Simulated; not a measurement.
fcc Rh was calculated with PBEsol (plane waves, PAW).

Settings: plane-wave cutoff 520 eV, 24×24×24 k mesh, Fermi–Dirac smearing 0.05 eV, no spin polarisation, scalar-relativistic PAW data made under PBE.

Energies at three volumes about the minimum:

```csv
V (Å³/atom),E − E_lowest (meV/atom)
13.233,5.12
13.503,0.00
13.773,4.84
```

Problem. Fit a parabola by hand: where is the minimum, what lattice constant follows, and what is the bulk modulus?

Solution. Slopes: (0.00 − 5.12)/(13.503 − 13.233) = -18.963 and (4.84 − 0.00)/(13.773 − 13.503) = 17.926 meV/Å³. Curvature E″ = 2 × (17.926 − (-18.963))/(13.773 − 13.233) = 136.626 meV/Å⁶. From the middle of the first interval, the slope vanishes at V0 = 13.3680 − (-18.963)/136.626 = 13.507 Å³/atom. B = V0 E″ = 13.507 × 136.626 meV/Å³ × 0.1602 GPa per meV/Å³ = 296 GPa. With 4 atoms in the cube, a = (4 × 13.507)^(1/3) = 3.780 Å. The full Birch–Murnaghan fit to all volumes gives V0 = 13.501 Å³/atom and B0 = 295 GPa.

Measured, for comparison: bulk modulus 271 GPa (corrected for temperature and zero-point phonon effects, sources range from 271 to 289; as tabulated in Levämäki et al. (2014), arXiv:1402.3671); lattice constant a 3.794 Å (static lattice: zero-point anharmonic expansion removed; as tabulated in Mejia-Rodriguez and Trickey (2018), arXiv:1807.09216). Computed less measured: bulk modulus +9 % (+2.1 % to +9 % over the range).

The program is a first-principles code.
